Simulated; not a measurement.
# C₂H₄N radical: geometry

Wanted for C₂H₄N radical: geometry. Spin multiplicity 2.

Computed with an electronic-structure code (the levels named in each step, unless a step's input says otherwise).

## (1) The starting structure

Bond lengths: C1–N2 1.138 Å, C1–H4 1.058 Å, C3–H5 1.068 Å, C3–H6 1.068 Å, C3–H7 1.068 Å. Angles: N2–C1–H4 180.0°, H5–C3–H6 120.2°, H5–C3–H7 120.2°, H6–C3–H7 119.6°.

Structure file:

```xyz
7

C    -1.0397    0.4014   -1.2643
N    -1.0965    0.4221   -0.1281
C     1.9180   -0.7393    1.2849
H    -0.9865    0.3825   -2.3211
H     0.9427   -0.3647    1.0640
H     2.6423   -0.8444    0.5069
H     2.1740   -1.0125    2.2848
```

## (2) A rough first relaxation, PBE-D4/def2-SVP

input.yaml

```yaml
crystal:
  periodic: [false, false, false]
  atoms:
    - { symbol: C, position_ang: [-1.03975, 0.40141, -1.26432] }
    - { symbol: "N", position_ang: [-1.09651, 0.42208, -0.1281] }
    - { symbol: C, position_ang: [1.91797, -0.7393, 1.28492] }
    - { symbol: H, position_ang: [-0.9865, 0.38254, -2.32106] }
    - { symbol: H, position_ang: [0.94274, -0.36469, 1.06398] }
    - { symbol: H, position_ang: [2.64229, -0.84438, 0.50694] }
    - { symbol: H, position_ang: [2.17404, -1.01246, 2.2848] }
magnetization:
  spin_polarized: true
  initial_magnetization: 1
basis:
  gaussian: { orbitals: def2-SVP }
hamiltonian:
  xc: pbe
  dispersion: d4
relax:
  f_tol: 0.03
  max_steps: 200
```

Started as:

```sh
dft run input.yaml --threads 4 --pin off --max-ram 10240MiB --backend cpu --events-out ev --progress --plain --runs-dir out
```

The runs that follow: Relaxation, PBE0-D4/def2-TZVPP.

Q: Predict the outcome of this session. Wanted: C1–N2 at PBE0-D4/def2-TZVPP.

As calculated:

| quantity | value |
| --- | --- |
| C1–N2 at PBE0-D4/def2-TZVPP | 1.145 Å |

What this shows: A measured dipole moment of C2H4N is 3.1 D (0.37 K; molecule matrix; quoted in “Spectroscopy of free radicals and radical containing entrance-channel complexes in superfluid helium nano-droplets”, 2006, arxiv:physics/0609052); the calculated 3.31 D misses it by +6.9 %. That is PBE0-D4/def2-TZVPP.

**Sources of the measured values.**

“Spectroscopy of free radicals and radical containing entrance-channel complexes in superfluid helium nano-droplets”, 2006, arxiv:physics/0609052 quotes, for molecules in a matrix of C2H4N at 0.37 K: dipole moment 3.1 D.

Of two timed runs behind this (inputs of 7 atoms), the shorter needed 24 s of wall time and the longer 51 s, on 4 threads of Arm Neoverse V1. For example: PBE0-D4/def2-TZVPP relaxation, 51 s. The hosts were shared with other jobs. The program was a development build.
